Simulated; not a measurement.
For 1T (CdI2-type) HfSe2, PBEsol (plane waves, PAW) gives:

| Quantity | Value |
|---|---|
| lattice parameter a | 3.704 Å |
| lattice parameter c | 6.204 Å |
| bulk modulus | 19.5 GPa |
| cohesive energy | 5.68 eV/atom |
| band gap at the measured cell (atoms relaxed with PBEsol) | 0.38 eV |
| enthalpy of formation | -1.322 eV/atom |

Task: What does r²SCAN (PAW) give for the same quantities?

Result: 
- lattice constant a: 3.773 Å (goes up by 1.9 %)
- lattice parameter c: 6.459 Å (rises by 4.1 %)
- bulk modulus: 15.0 GPa (decreases by 23 %)
- cohesive energy: 5.36 eV/atom (decreases by 0.32 eV/atom)
- band gap at the measured cell (atoms relaxed with PBEsol): 0.77 eV (grows by 0.39 eV)
- formation enthalpy: -1.554 eV/atom (moves by -0.232 eV/atom)

For comparison: lattice constant a 3.748 Å (measured, temperature not stated, no zero-point or thermal correction; as tabulated in Björkman (2014), arXiv:1406.2436); lattice parameter c 6.153 Å (measured, temperature not stated, zero-point anharmonic expansion removed (computed with revB86b-DF2); no thermal correction; as tabulated in Björkman (2014), arXiv:1406.2436); band gap 1.1 eV (measured, temperature not stated, no zero-point or thermal correction; as tabulated in Das et al. (2018), arXiv:1807.05623).

Changes are worked out from the printed values.

Unless a cell is named, each level is at its own relaxed cell (PBEsol 24.57, r²SCAN 26.54 Å³/atom).

Levels without +SOC leave out spin–orbit coupling, which shifts energies and cells of such heavy elements.

Spin–orbit coupling is included only where a level's name says +SOC; with heavier elements it mostly lowers gaps and can invert bands. Density-functional gaps are differences of (generalised) Kohn–Sham levels.

Caveats: an element that serves as reference has a cell well above its measured volume (r²SCAN); for a layered or molecular solid the relaxed cell lies over 5 % above the published volume, where the minimum can be shallow (r²SCAN); the cell comes from a level without a dispersion term, which matters for the spacing of layers, chains or molecules (PBEsol, r²SCAN). The program's density-functional and Hartree–Fock values are scalar-relativistic unless marked +SOC, with PAW data made under PBE.
